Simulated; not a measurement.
# AlH₄+ (singlet): trial inputs and their diagnosis at scale of all distances = 2.358

3 inputs are run for AlH₄+ (singlet) as typed; the log has to tell whether the result can be used and what must change.

Method: the settings change from run to run; program: unnamed code, Gaussian basis.

17 further runs of the same task are left out: 6 for a known fault of the program, 10 that didn't finish, 1 set aside as unsound or not needed.

### 1 What is computed

The geometry derives from a PBE0/def2-TZVP stationary point (not a proven minimum). All distances are scaled together.

5 atoms, charge 1, spin multiplicity 1.

Atoms are counted from 1 here; the program's logs count them from 0.

No contacts short enough for the rule that draws bonds.

As a file:

```csv
atom,x (Å),y (Å),z (Å)
Al1,0.0000,0.0000,-0.2797
H2,0.0000,-0.9073,4.5331
H3,0.0000,0.9073,4.5331
H4,0.0000,3.6241,-0.7894
H5,0.0000,-3.6241,-0.7894
```

### 2 Try 1

in.yaml reads:

```yaml
crystal:
  periodic: [false, false, false]
  atoms:
    - {symbol: Al, position_ang: [0.000000, 0.000000, -0.279704]}
    - {symbol: H, position_ang: [0.000000, -0.907340, 4.533092]}
    - {symbol: H, position_ang: [0.000000, 0.907344, 4.533091]}
    - {symbol: H, position_ang: [0.000000, 3.624092, -0.789391]}
    - {symbol: H, position_ang: [0.000000, -3.624093, -0.789388]}
basis:
  gaussian: {orbitals: cc-pVDZ}
total_charge: 1
correlation: {active_space: {ras: {orbitals: [3, 0, 30], electrons: 7, max_holes: 2, max_particles: 2}, fixed_orbitals: true}}
output: {forces: true}
```

Started as:

```bash
$ dft run in.yaml --threads 1 --pin off --events-out ev --progress --plain --max-ram 2393MiB
```

What it wrote:

```text
Functional definition: HF
  name "HF"
  cite "Fock, Z. Phys. 61, 126 (1930) doi:10.1007/BF01340294"
  parent pbe
  exchange = exact_x
  correlation = 0
354 factors; integrals over basis functions are off by at most 1.2e-3 eV
mean field evaluation 1: about -6622.7955 eV, gradient 3.5e0 eV
mean field evaluation 2: about -6622.7949 eV, gradient 3.5e0 eV
mean field evaluation 4: about -6622.9880 eV, gradient 4.6e-1 eV
mean field evaluation 8: about -6622.9956 eV, gradient 1.8e-3 eV
mean field evaluation 16: about -6615.1673 eV, gradient 5.0e-2 eV
mean field evaluation 32: about -6605.7116 eV, gradient 1.8e1 eV
mean field -6622.99555451 eV, -243.3905974005 hartree, gradient 1.8e-6 eV, S^2 0.000000; 6 other end points of the search recorded, 0 dependent functions left out
reference -6622.99555451 eV, -243.3905974005 hartree; 8, 8 occupied and 30, 30 virtual orbitals, 354 factors
Error: 7 electrons in 33 orbitals form no window around the highest filled level of the reference
```

It took 0.21 s on 1 thread of Arm Neoverse V2, shared host.

What is wrong: The run stopped with an error. The electron count of the restricted space is wrong. Fix: count the correlated electrons again.

### 3 Try 2

in.yaml reads:

```yaml
crystal:
  periodic: [false, false, false]
  atoms:
    - {symbol: Al, position_ang: [0.000000, 0.000000, -0.279704]}
    - {symbol: H, position_ang: [0.000000, -0.907340, 4.533092]}
    - {symbol: H, position_ang: [0.000000, 0.907344, 4.533091]}
    - {symbol: H, position_ang: [0.000000, 3.624092, -0.789391]}
    - {symbol: H, position_ang: [0.000000, -3.624093, -0.789388]}
basis:
  gaussian: {orbitals: cc-pVDZ}
total_charge: 1
magnetization: {spin_polarized: false, initial_magnetization: 1}
correlation: {method: ccsd, electrons: valence}
```

Same command.

What it wrote:

```text
Error: a molecule whose nuclei and cores have a total charge of 17 cannot have a net charge of 1 together with 1 unpaired electrons
```

Run time: 0.03 s. Hardware: 1 thread of Arm Neoverse V2, shared host.

**Diagnosis.** The run was refused. The number of unpaired electrons doesn't fit the electron count. To mend it, make charge and initial_magnetization agree.

### 4 Try 3

in.yaml reads:

```yaml
crystal:
  periodic: [false, false, false]
  atoms:
    - {symbol: Al, position_ang: [0.000000, 0.000000, -0.279704]}
    - {symbol: H, position_ang: [0.000000, -0.907340, 4.533092]}
    - {symbol: H, position_ang: [0.000000, 0.907344, 4.533091]}
    - {symbol: H, position_ang: [0.000000, 3.624092, -0.789391]}
    - {symbol: H, position_ang: [0.000000, -3.624093, -0.789388]}
basis:
  gaussian: {orbitals: def2-mTZVP}
total_charge: 1
correlation: {active_space: {window: {electrons: 2, orbitals: 2}}}
magnetization: {spin_polarized: true, initial_magnetization: 0}
```

The command is unchanged.

What it wrote:

```text
Error: invalid value for `correlation.active_space`: it starts from restricted Hartree–Fock orbitals; set hamiltonian.xc: hf without magnetization.spin_polarized
```

Wall time 0.03 s (1 thread of Arm Neoverse V2, shared host).

**Diagnosis.** The run was refused. An active space is asked on unrestricted orbitals. To mend it, drop spin_polarized: true.

### 5 Summary

| try | level | ended | cause | time |
| --- | --- | --- | --- | --- |
| 1 | CISD/cc-pVDZ | stopped by an error | the electron count of the restricted space is wrong | 0.21 s |
| 2 | CCSD on ROHF/cc-pVDZ | refused | the number of unpaired electrons doesn't fit the electron count | 0.03 s |
| 3 | CASSCF(2,2)/def2-mTZVP | refused | an active space is asked on unrestricted orbitals | 0.03 s |

1 stopped by an error, 2 refused.
